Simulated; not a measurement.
Bi (A7 (α-As type)): measured values beside static-lattice DFT from the program (plane waves, PAW), each functional on its own relaxed cell.

Basis and source of the measured values:
- V, B₀: static lattice; 0 K; as given in K. Lejaeghere, V. Van Speybroeck, G. Van Oost et al., Critical reviews in solid state and materials sciences (2013), arXiv:1204.2733
- C11, C12, C13, C33, C44: 0 K or low temperature; 4 K; as given in B. Arnaud, S. Lebègue, G. Raffy, Physical review. B. (2016), arXiv:1602.08959

| quantity | measured | LDA | PBE | PBEsol | r²SCAN |
|---|---|---|---|---|---|
| V (Å³/atom) | 35.13 | 33.51 | 36.88 | … | 36.72 |
| B₀ (GPa) | 32.1 | 41.3 | 26.0 | … | 24.4 |
| C11 (GPa) | 69.3 | 76.6 | – | … | 69.6 |
| C12 (GPa) | 24.5 | 34.4 | – | … | 25.6 |
| C13 (GPa) | 25.4 | 30.3 | – | … | 19.9 |
| C33 (GPa) | 40.4 | 46.5 | – | … | 25.5 |
| C44 (GPa) | 13.5 | 11.7 | – | … | 10.4 |

What belongs in the gaps?


- V (Å³/atom), PBEsol: 34.43
- B₀ (GPa), PBEsol: 37.2
- C11 (GPa), PBEsol: 70.8
- C12 (GPa), PBEsol: 32.3
- C13 (GPa), PBEsol: 27.6
- C33 (GPa), PBEsol: 41.1
- C44 (GPa), PBEsol: 10.1

Errors where the measurement is reduced to the static lattice: V: LDA -4.6 %, PBE 5.0 %, PBEsol -2.0 %, r²SCAN 4.5 %; B₀: LDA 28.8 %, PBE -19.1 %, PBEsol 15.9 %, r²SCAN -24.0 %.

Where the basis is not the static lattice, differences also hold thermal and zero-point effects, which the calculations leave out.

All cells were relaxed under the symmetry of their starts (and spin orders); stability against distortions was not tested throughout. Spin–orbit coupling is left out wherever it is not named.

Potentials: the earlier of the program's two PAW sets. The files were generated under PBE; for other functionals the program regenerates the frozen cores, and for LDA and PBEsol the local potential too.

The program is a plane-wave DFT code.
